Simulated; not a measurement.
# MgBH₂ (doublet): correlated methods under varied settings at scale of all distances = 0.885

What do other methods and options give for MgBH₂ (doublet) at this geometry, and how long do they take?

Computed with an electronic-structure code, Gaussian basis. Level: the settings change from run to run.

7 further runs of the same task are left out: 6 that didn't finish, 1 set aside as unsound or not needed. Runs told in other sessions of the task aren't counted.

### Step 1. The system

The geometry derives from a PBE0/def2-TZVP stationary point (not a proven minimum). All distances are scaled together.

4 atoms, charge 0, spin multiplicity 2.

Atoms are counted from 1 here; the program's logs count them from 0.

Bond lengths: B1–Mg2 1.944 Å, B1–H3 1.057 Å, Mg2–H4 1.507 Å. Angles: Mg2–B1–H3 180.0°, B1–Mg2–H4 180.0°.

Geometry (Å):

```
B     0.00000    0.00000    1.08444
Mg    0.00000    0.00000   -0.85951
H     0.00000    0.00000    2.14190
H     0.00000    0.00000   -2.36684
```

### Step 2. NEVPT4(SD)(1,4)/6-31G

Contents of in.yaml:

```yaml
crystal:
  periodic: [false, false, false]
  atoms:
    - {symbol: B, position_ang: [0.000000, 0.000000, 1.084444]}
    - {symbol: Mg, position_ang: [0.000000, 0.000000, -0.859509]}
    - {symbol: H, position_ang: [0.000000, 0.000000, 2.141904]}
    - {symbol: H, position_ang: [0.000000, 0.000000, -2.366838]}
basis:
  gaussian: {orbitals: 6-31G}
magnetization: {spin_polarized: false, initial_magnetization: 1}
correlation: {method: fic_nevpt4_sd, electrons: all, active_space: {window: {electrons: 1, orbitals: 4}}}
scf: {lower_state_search: full}
```

The run is started by

```console
$ dft run in.yaml --threads 1 --pin off --events-out ev --progress --plain --max-ram 2393MiB
```

The log of the run:

```text
Functional definition: HF
  name "HF"
  cite "Fock, Z. Phys. 61, 126 (1930) doi:10.1007/BF01340294"
  parent pbe
  exchange = exact_x
  correlation = 0
322 factors; integrals over basis functions are off by at most 1.8e-4 eV
mean field evaluation 1: about -6129.3182 eV, gradient 9.4e0 eV
mean field evaluation 2: about -6129.3450 eV, gradient 9.4e0 eV
mean field evaluation 4: about -6129.9695 eV, gradient 5.6e-1 eV
mean field evaluation 8: about -6129.9720 eV, gradient 9.0e-5 eV
mean field evaluation 16: about -6129.9720 eV, gradient 1.1e-2 eV
mean field evaluation 32: about -6129.9721 eV, gradient 7.8e-2 eV
mean field evaluation 64: about -6129.9720 eV, gradient 4.2e-7 eV
mean field -6129.97201846 eV, -225.2723166343 hartree, gradient 1.8e-6 eV, S^2 0.750000; 5 other end points of the search recorded, 0 dependent functions left out
reference -6129.97201846 eV, -225.2723166343 hartree; 10, 9 occupied and 16, 17 virtual orbitals, 322 factors
state -6129.97201846 eV, -225.2723166343 hartree
state -6129.97201846 eV, -225.2723166343 hartree; corrected -6132.03155144 eV, -225.3480030753 hartree
WARN: 3 active orbitals are nearly empty or full. The corrections depend on them more than the energy does, and are more stable in an active space without them
Total energy: -6132.03155144 eV, -225.3480030753 hartree
```

Wall time 0.6 s (1 thread of AMD EPYC 9B14, shared host).

From the report: 2 determinants; active occupations 1.00, 0.00, 0.00, 0.00. The report marks this result as in doubt.

### Step 3. CCSD(T) on UHF/def2-SVP

Contents of in.yaml:

```yaml
crystal:
  periodic: [false, false, false]
  atoms:
    - {symbol: B, position_ang: [0.000000, 0.000000, 1.084444]}
    - {symbol: Mg, position_ang: [0.000000, 0.000000, -0.859509]}
    - {symbol: H, position_ang: [0.000000, 0.000000, 2.141904]}
    - {symbol: H, position_ang: [0.000000, 0.000000, -2.366838]}
basis:
  gaussian: {orbitals: def2-SVP}
magnetization: {spin_polarized: true, initial_magnetization: 1}
correlation: {method: ccsd_t, electrons: outside_noble_gas, diis_vectors: 2}
output: {forces: true}
```

Same command.

The log of the run:

```text
Functional definition: HF
  name "HF"
  cite "Fock, Z. Phys. 61, 126 (1930) doi:10.1007/BF01340294"
  parent pbe
  exchange = exact_x
  correlation = 0
392 factors; integrals over basis functions are off by at most 7.9e-4 eV
mean field evaluation 1: about -6127.4975 eV, gradient 7.7e0 eV
mean field evaluation 2: about -6127.5510 eV, gradient 7.7e0 eV
mean field evaluation 4: about -6128.2673 eV, gradient 3.0e-1 eV
mean field evaluation 8: about -6128.2677 eV, gradient 2.4e-3 eV
mean field evaluation 16: about -6128.2658 eV, gradient 3.7e-1 eV
mean field evaluation 32: about -6128.2630 eV, gradient 1.8e-1 eV
mean field evaluation 64: about -6128.2019 eV, gradient 2.2e0 eV
mean field evaluation 96: about -6125.1418 eV, gradient 9.1e-1 eV
mean field evaluation 128: about -6122.3927 eV, gradient 9.4e0 eV
mean field -6128.26768686 eV, -225.2096836030 hartree, gradient 2.3e-6 eV, S^2 0.757105; 6 other end points of the search recorded, 0 dependent functions left out
determinant -6128.26768686 eV, -225.2096836030 hartree, with singles and doubles -6131.61225461 eV, -225.3325942009 hartree
determinant -6125.19704092 eV, -225.0968394461 hartree, with singles and doubles -6128.83844703 eV, -225.2306586525 hartree
determinant -6124.86916145 eV, -225.0847900979 hartree, with singles and doubles -6128.69463282 eV, -225.2253735778 hartree
6 core orbitals not correlated: weight in the atoms' cores, before any rotation towards them, 1.000 or more for the frozen orbitals, at most 0.000 for the correlated occupied ones
reference -6128.26768686 eV, -225.2096836030 hartree; 4, 3 occupied and 32, 33 virtual orbitals, 392 factors
second order -2.53980261 eV of doubles, -0.00000000 eV of singles
cycle   1  -3.31371103 eV  change   -1.1e-1 eV  update   2.0e-2
cycle   2  -3.31743254 eV  change   -3.7e-3 eV  update   6.9e-3
cycle   3  -3.32135693 eV  change   -3.9e-3 eV  update   2.9e-3
cycle   4  -3.32254352 eV  change   -1.2e-3 eV  update   8.8e-4
cycle   5  -3.32282057 eV  change   -2.8e-4 eV  update   3.9e-4
cycle   6  -3.32290227 eV  change   -8.2e-5 eV  update   1.9e-4
cycle   7  -3.32288790 eV  change    1.4e-5 eV  update   8.4e-5
cycle   8  -3.32286016 eV  change    2.8e-5 eV  update   4.1e-5
cycle   9  -3.32284442 eV  change    1.6e-5 eV  update   1.9e-5
cycle  10  -3.32283570 eV  change    8.7e-6 eV  update   1.1e-5
cycle  11  -3.32283063 eV  change    5.1e-6 eV  update   6.0e-6
cycle  12  -3.32282912 eV  change    1.5e-6 eV  update   3.2e-6
cycle  13  -3.32282876 eV  change    3.6e-7 eV  update   1.9e-6
cycle  14  -3.32282881 eV  change   -5.1e-8 eV  update   9.4e-7
cycle  15  -3.32282897 eV  change   -1.6e-7 eV  update   5.0e-7
cycle  16  -3.32282913 eV  change   -1.6e-7 eV  update   3.0e-7
perturbative correction -0.05656256 eV, -0.0020786357 hartree
the calculation of the forces begins
mean field evaluation 160: about -6128.2677 eV, gradient 2.3e-6 eV
Total energy: -6131.64707854 eV, -225.3338739568 hartree
Atom 0 at     0.000000     0.000000     1.084444 Å, force    -0.000000     0.000000    -1.345434 eV/Å
Atom 1 at     0.000000     0.000000    -0.859509 Å, force     0.000000     0.000000    -1.165783 eV/Å
Atom 2 at     0.000000     0.000000     2.141904 Å, force    -0.000000     0.000000     5.279004 eV/Å
Atom 3 at     0.000000     0.000000    -2.366838 Å, force    -0.000000    -0.000000    -2.767787 eV/Å
Dipole moment:    -0.000000     0.000000     0.188486 e Å
```

Wall time 1.6 s (1 thread of AMD EPYC 9B14, shared host).

From the report: ⟨S²⟩ of the determinant 0.757 (pure doublet: 0.75); correlation -3.3794 eV; T1 0.011; largest double amplitude 0.04.

### Step 4. CCSDT(Q) on ROHF/def2-mTZVP

Contents of in.yaml:

```yaml
crystal:
  periodic: [false, false, false]
  atoms:
    - {symbol: B, position_ang: [0.000000, 0.000000, 1.084444]}
    - {symbol: Mg, position_ang: [0.000000, 0.000000, -0.859509]}
    - {symbol: H, position_ang: [0.000000, 0.000000, 2.141904]}
    - {symbol: H, position_ang: [0.000000, 0.000000, -2.366838]}
basis:
  gaussian: {orbitals: def2-mTZVP}
magnetization: {spin_polarized: false, initial_magnetization: 1}
correlation: {method: ccsdt_q, electrons: outside_noble_gas, diis_vectors: 2}
```

Launched as before.

The log of the run:

```text
Functional definition: HF
  name "HF"
  cite "Fock, Z. Phys. 61, 126 (1930) doi:10.1007/BF01340294"
  parent pbe
  exchange = exact_x
  correlation = 0
675 factors; integrals over basis functions are off by at most 1.4e-7 eV
mean field evaluation 1: about -6130.0299 eV, gradient 1.1e1 eV
mean field evaluation 2: about -6130.0367 eV, gradient 1.1e1 eV
mean field evaluation 4: about -6130.7132 eV, gradient 4.8e-1 eV
mean field evaluation 8: about -6130.7137 eV, gradient 7.1e-4 eV
mean field evaluation 16: about -6129.8764 eV, gradient 6.8e0 eV
mean field evaluation 32: about -6130.6791 eV, gradient 1.7e0 eV
mean field -6130.71370679 eV, -225.2995731775 hartree, gradient 8.2e-6 eV, S^2 0.750000; 2 other end points of the search recorded, 0 dependent functions left out
mean field evaluation 64: about -6130.7711 eV, gradient 4.7e-4 eV
6 core orbitals not correlated: weight in the atoms' cores, before any rotation towards them, 1.000 or more for the frozen orbitals, at most 0.000 for the correlated occupied ones
reference -6130.71370679 eV, -225.2995731775 hartree; 4, 3 occupied and 29, 30 virtual orbitals, 675 factors
second order -2.03728339 eV of doubles, -0.03614810 eV of singles
cycle   1  -2.49208975 eV  change   -4.2e-1 eV  update   5.7e-2
cycle   2  -2.74108725 eV  change   -2.5e-1 eV  update   2.6e-2
cycle   3  -2.75568059 eV  change   -1.5e-2 eV  update   7.5e-3
cycle   4  -2.75925218 eV  change   -3.6e-3 eV  update   2.8e-3
cycle   5  -2.75932074 eV  change   -6.9e-5 eV  update   1.2e-3
cycle   6  -2.75900418 eV  change    3.2e-4 eV  update   6.9e-4
cycle   7  -2.75875845 eV  change    2.5e-4 eV  update   4.2e-4
cycle   8  -2.75852904 eV  change    2.3e-4 eV  update   2.5e-4
cycle   9  -2.75842463 eV  change    1.0e-4 eV  update   1.4e-4
cycle  10  -2.75835839 eV  change    6.6e-5 eV  update   8.2e-5
cycle  11  -2.75833182 eV  change    2.7e-5 eV  update   4.7e-5
cycle  12  -2.75831762 eV  change    1.4e-5 eV  update   2.9e-5
cycle  13  -2.75830867 eV  change    8.9e-6 eV  update   1.9e-5
cycle  14  -2.75830378 eV  change    4.9e-6 eV  update   1.3e-5
cycle  15  -2.75830074 eV  change    3.0e-6 eV  update   8.8e-6
cycle  16  -2.75829953 eV  change    1.2e-6 eV  update   5.9e-6
cycle  17  -2.75829960 eV  change   -6.9e-8 eV  update   3.8e-6
cycle  18  -2.75830014 eV  change   -5.3e-7 eV  update   2.5e-6
cycle  19  -2.75830074 eV  change   -6.1e-7 eV  update   1.6e-6
cycle  20  -2.75830119 eV  change   -4.5e-7 eV  update   1.0e-6
cycle  21  -2.75830154 eV  change   -3.5e-7 eV  update   6.9e-7
perturbative correction -0.00114991 eV, -0.0000422584 hartree
Total energy: -6133.47315824 eV, -225.4009811479 hartree
```

Run time: 6 s. Hardware: 1 thread of AMD EPYC 9B14, shared host.

From the report: correlation -2.7595 eV; T1 0.015; largest double amplitude 0.04.

### Step 5. CCSDT(Q)/B on ROHF/6-31G

Edit in.yaml of step 4 so:

```diff
@@ -8,4 +8,4 @@
 basis:
-  gaussian: {orbitals: def2-mTZVP}
+  gaussian: {orbitals: 6-31G}
 magnetization: {spin_polarized: false, initial_magnetization: 1}
-correlation: {method: ccsdt_q, electrons: outside_noble_gas, diis_vectors: 2}
+correlation: {method: ccsdt_q_b, electrons: all}
```

Same command.

The log of the run:

```text
Functional definition: HF
  name "HF"
  cite "Fock, Z. Phys. 61, 126 (1930) doi:10.1007/BF01340294"
  parent pbe
  exchange = exact_x
  correlation = 0
536 factors; integrals over basis functions are off by at most 1.9e-7 eV
mean field evaluation 1: about -6129.3180 eV, gradient 9.4e0 eV
mean field evaluation 2: about -6129.3451 eV, gradient 9.4e0 eV
mean field evaluation 4: about -6129.9696 eV, gradient 5.6e-1 eV
mean field evaluation 8: about -6129.9722 eV, gradient 9.1e-5 eV
mean field evaluation 16: about -6126.0034 eV, gradient 8.1e0 eV
mean field evaluation 32: about -6129.9722 eV, gradient 2.3e-6 eV
mean field evaluation 64: about -6129.9722 eV, gradient 3.8e-5 eV
mean field -6129.97217759 eV, -225.2723224820 hartree, gradient 1.8e-6 eV, S^2 0.750000; 2 other end points of the search recorded, 0 dependent functions left out
mean field evaluation 96: about -6129.3608 eV, gradient 6.7e0 eV
reference -6129.97217759 eV, -225.2723224820 hartree; 10, 9 occupied and 16, 17 virtual orbitals, 536 factors
second order -1.53079458 eV of doubles, -0.01697261 eV of singles
cycle   1  -1.91169690 eV  change   -3.6e-1 eV  update   5.7e-2
cycle   2  -2.13809762 eV  change   -2.3e-1 eV  update   2.7e-2
cycle   3  -2.15065563 eV  change   -1.3e-2 eV  update   8.4e-3
cycle   4  -2.15464459 eV  change   -4.0e-3 eV  update   3.7e-3
cycle   5  -2.15481733 eV  change   -1.7e-4 eV  update   1.5e-3
cycle   6  -2.15486401 eV  change   -4.7e-5 eV  update   6.6e-4
cycle   7  -2.15503885 eV  change   -1.7e-4 eV  update   3.5e-4
cycle   8  -2.15507084 eV  change   -3.2e-5 eV  update   1.7e-4
cycle   9  -2.15503533 eV  change    3.6e-5 eV  update   9.5e-5
cycle  10  -2.15502722 eV  change    8.1e-6 eV  update   3.7e-5
cycle  11  -2.15503272 eV  change   -5.5e-6 eV  update   1.6e-5
cycle  12  -2.15504295 eV  change   -1.0e-5 eV  update   6.8e-6
cycle  13  -2.15504765 eV  change   -4.7e-6 eV  update   2.4e-6
cycle  14  -2.15504823 eV  change   -5.8e-7 eV  update   1.1e-6
perturbative correction -0.00124950 eV, -0.0000459181 hartree
Total energy: -6132.12847531 eV, -225.3515649618 hartree
```

It took 12 s on 1 thread of AMD EPYC 9B14, shared host; peak memory 0.48 GiB.

From the report: correlation -2.1563 eV; T1 0.010; largest double amplitude 0.04.

### Step 6. The runs in one table

 † marks a result that the program doubts.

```tsv
level	correlated	functions	energy (eV)	time
NEVPT4(SD)(1,4)/6-31G †	all	26	-6132.0316	0.6 s
CCSD(T) on UHF/def2-SVP	outside noble gas	42	-6131.6471	1.6 s
CCSDT(Q) on ROHF/def2-mTZVP	outside noble gas	39	-6133.4732	6 s
CCSDT(Q)/B on ROHF/6-31G	all	26	-6132.1285	12 s
```

### Step 7. Results

```
quantity                           value
    runs                               4
quickest  NEVPT4(SD)(1,4)/6-31G †, 0.6 s
 slowest  CCSDT(Q)/B on ROHF/6-31G, 12 s
```

**Reading.** Total energies in different bases, with other cores or another treatment of relativity can't be set against each other. CCSDT(Q)/B on ROHF/6-31G took 20 times as long as NEVPT4(SD)(1,4)/6-31G †; the jobs differ in more than the method.
